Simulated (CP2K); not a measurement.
**PF3 (phosphorus trifluoride): PM6**

Aim: the vertical singlet–triplet gap of PF3 (phosphorus trifluoride) at PM6, from 2 runs. The job is set up through an ASE script.

The calculation is run with CP2K 2026.2.

**Experimental background.**

NIST CCCBDB quotes, for the gas: dipole moment 1.03 D.

How close the calculation comes is told below.

## Step 1: Starting point

The species is PF3 (4 atoms), meant as a singlet with charge 0. SMILES: `FP(F)F`. The shape is that of a PBE0-D4/def2-TZVP optimisation.

Bond lengths: F1–P2 1.572 Å, P2–F3 1.572 Å, P2–F4 1.572 Å. Angles: F1–P2–F3 97.6°, F1–P2–F4 97.6°, F3–P2–F4 97.6°.

## Step 2: Energy and gradient at PM6

run.py

```python
import numpy as np
from ase import Atoms
from ase.calculators.cp2k import CP2K

atoms = Atoms(['F', 'P', 'F', 'F'],
              positions=[(0.834400, -0.663200, 0.874500),
                         (-0.297500, 0.314600, 0.392300),
                         (-1.061900, -0.696500, -0.536900),
                         (0.525000, 1.045200, -0.730000)])
atoms.set_cell([11.9, 11.7, 11.6])
atoms.center()
template = """
&FORCE_EVAL
   METHOD QS
   &DFT
      CHARGE 0
      MULTIPLICITY 1
      &QS
         METHOD PM6
         EPS_DEFAULT 1.0E-10
         &SE
            &COULOMB
               CUTOFF [angstrom] 50
               RC_RANGE [angstrom] 0
            &END COULOMB
            &EXCHANGE
               CUTOFF [angstrom] 50
               RC_RANGE [angstrom] 0
            &END EXCHANGE
         &END SE
      &END QS
      &POISSON
         PERIODIC NONE
         POISSON_SOLVER ANALYTIC
      &END POISSON
      &SCF
         SCF_GUESS ATOMIC
         EPS_SCF 1.0E-06
         MAX_SCF 150
         ADDED_MOS 4
         &DIAGONALIZATION
            ALGORITHM STANDARD
         &END DIAGONALIZATION
         &MIXING
            METHOD DIRECT_P_MIXING
            ALPHA 0.4
         &END MIXING
      &END SCF
      &PRINT
         &MOMENTS
            PERIODIC F
            REFERENCE COM
            MAX_MOMENT 1
         &END MOMENTS
         &MO ON
            ENERGIES T
            OCCUPATION_NUMBERS T
            NDIGITS 6
            &EACH
               QS_SCF 0
            &END EACH
            ADD_LAST NUMERIC
         &END MO
         &HIRSHFELD OFF
         &END HIRSHFELD
      &END PRINT
   &END DFT
   &SUBSYS
   &END SUBSYS
&END FORCE_EVAL
"""
calculator = CP2K(command="cp2k.psmp -s", label="gas", inp=template, basis_set=None, basis_set_file=None, potential_file=None, pseudo_potential=None, xc=None, cutoff=None, max_scf=None, charge=None, uks=False,
            force_eval_method=None, print_level="LOW", poisson_solver=None, stress_tensor=False)
atoms.calc = calculator
e = atoms.get_potential_energy()
f = atoms.get_forces()
print(f"energy = {e:.6f} eV")
print("forces (eV/angstrom):")
for s, v in zip(atoms.get_chemical_symbols(), f):
    print(f"{s:2s} {v[0]:10.5f} {v[1]:10.5f} {v[2]:10.5f}")
```

Launch:

```bash
OMP_NUM_THREADS=1 python run.py
```

Log:

```text
energy = -1559.755688 eV
forces (eV/angstrom):
F    -0.13791    0.10347   -0.19964
P    -0.01329    0.01186    0.01480
F     0.22949    0.11132    0.07432
F    -0.07829   -0.22664    0.11053
```

gas.out:

```text
CP2K| version string:                                       CP2K version 2026.2
 CP2K| Input file name                                                   gas.inp

[... 19 lines left out ...]
 *** WARNING in qs_kind_types.F:2264 :: Information provided in the input ***
[... 73 lines left out ...]
  *** SCF run converged in    15 steps ***
[... 9 lines left out ...]
  Heat of formation [kcal/mol]:                              -227.85054379175074
[... 14 lines left out ...]
 SE_DIPOLE| Moment [a.u.]           0.31957035      -0.33803921      -0.42159353
[... 1 line left out ...]
 SE_DIPOLE| Derivative [a.u.]       0.00000000       0.00000000       0.00000000
[... 27 lines left out ...]
 -------------------------------------------------------------------------------
```

It took 1.4 s on 1 thread of Intel Xeon 6975P-C (Granite Rapids), shared host; peak memory 0.18 GiB.

## Step 3: The triplet at the same level

job.py

```python
import numpy as np
from ase import Atoms
from ase.calculators.cp2k import CP2K

atoms = Atoms(['F', 'P', 'F', 'F'],
              positions=[(0.834400, -0.663200, 0.874500),
                         (-0.297500, 0.314600, 0.392300),
                         (-1.061900, -0.696500, -0.536900),
                         (0.525000, 1.045200, -0.730000)])
atoms.set_cell([11.9, 11.7, 11.6])
atoms.center()
inp = """
&FORCE_EVAL
  METHOD QUICKSTEP
  &DFT
    MULTIPLICITY 3
    SPIN_POLARIZED T
    &QS
      METHOD PM6
      EPS_DEFAULT 1.0E-10
      &SE
        &COULOMB
          CUTOFF [angstrom] 50
          RC_RANGE [angstrom] 0
        &END COULOMB
        &EXCHANGE
          CUTOFF [angstrom] 50
          RC_RANGE [angstrom] 0
        &END EXCHANGE
      &END SE
    &END QS
    # no periodic images
    &POISSON
      PERIODIC NONE
      POISSON_SOLVER ANALYTIC
    &END POISSON
    &SCF
      SCF_GUESS ATOMIC
      EPS_SCF 1.0E-06
      MAX_SCF 80
      &DIAGONALIZATION
        ALGORITHM STANDARD
      &END DIAGONALIZATION
      &MIXING
        METHOD DIRECT_P_MIXING
        ALPHA 0.4
      &END MIXING
    &END SCF
    &PRINT
      &MOMENTS
        PERIODIC F
        REFERENCE COM
        MAX_MOMENT 1
      &END MOMENTS
      &MO ON
        ENERGIES T
        OCCUPATION_NUMBERS T
        NDIGITS 6
        &EACH
          QS_SCF 0
        &END EACH
        ADD_LAST NUMERIC
      &END MO
      &HIRSHFELD OFF
      &END HIRSHFELD
    &END PRINT
  &END DFT
  &SUBSYS
  &END SUBSYS
&END FORCE_EVAL
"""
calculator = CP2K(command="cp2k.psmp -s", label="calc", inp=inp, basis_set=None, basis_set_file=None, potential_file=None, pseudo_potential=None, xc=None, cutoff=None, max_scf=None, charge=None, uks=False,
            force_eval_method=None, print_level="LOW", poisson_solver=None, stress_tensor=False)
atoms.calc = calculator
e = atoms.get_potential_energy()
f = atoms.get_forces()
print(f"energy = {e:.6f} eV")
print("forces (eV/angstrom):")
for s, v in zip(atoms.get_chemical_symbols(), f):
    print(f"{s:2s} {v[0]:10.5f} {v[1]:10.5f} {v[2]:10.5f}")
```

Launch:

```bash
OMP_NUM_THREADS=1 python job.py
```

Log:

```text
energy = -1554.058874 eV
forces (eV/angstrom):
F     0.18345    0.08173    2.24826
P     2.22940   -2.35994   -2.94302
F    -2.20596    0.04186    0.46999
F    -0.20689    2.23634    0.22477
```

calc.out:

```text
CP2K| version string:                                       CP2K version 2026.2
 CP2K| Input file name                                                  calc.inp

[... 19 lines left out ...]
 *** WARNING in qs_kind_types.F:2264 :: Information provided in the input ***
[... 87 lines left out ...]
  *** SCF run converged in    22 steps ***
[... 9 lines left out ...]
  Heat of formation [kcal/mol]:                               -96.47889771391844
[... 24 lines left out ...]
 SE_DIPOLE| Moment [a.u.]           0.87949737      -0.92971946      -1.15957402
[... 1 line left out ...]
 SE_DIPOLE| Derivative [a.u.]       0.00000000       0.00000000       0.00000000
[... 27 lines left out ...]
 -------------------------------------------------------------------------------
```

Run time: 1.4 s. Hardware: 1 thread of Intel Xeon 6975P-C (Granite Rapids), shared host; peak memory 0.18 GiB.

## Step 4: Summary of results

Level: PM6.

| quantity | value |
| --- | --- |
| singlet: total energy | -57.31997 Eh |
| singlet: dipole moment | 1.60 D |
| singlet: HOMO energy | -11.44 eV |
| singlet: LUMO energy | 1.04 eV |
| singlet: HOMO–LUMO gap | 12.47 eV |
| singlet: heat of formation | -227.9 kcal/mol |
| triplet: total energy | -57.11062 Eh |
| triplet: dipole moment | 4.39 D |
| triplet: HOMO energy (highest over α and β) | -5.60 eV |
| triplet: heat of formation | -96.5 kcal/mol |
| vertical energy of the triplet above the singlet | 5.697 eV |

What this shows: At this shape the triplet lies 5.70 eV (550 kJ/mol) above the singlet. Experiment gives 1.03 D for the dipole moment (NIST CCCBDB), so the computed value is 0.57 D (55 %) too high.
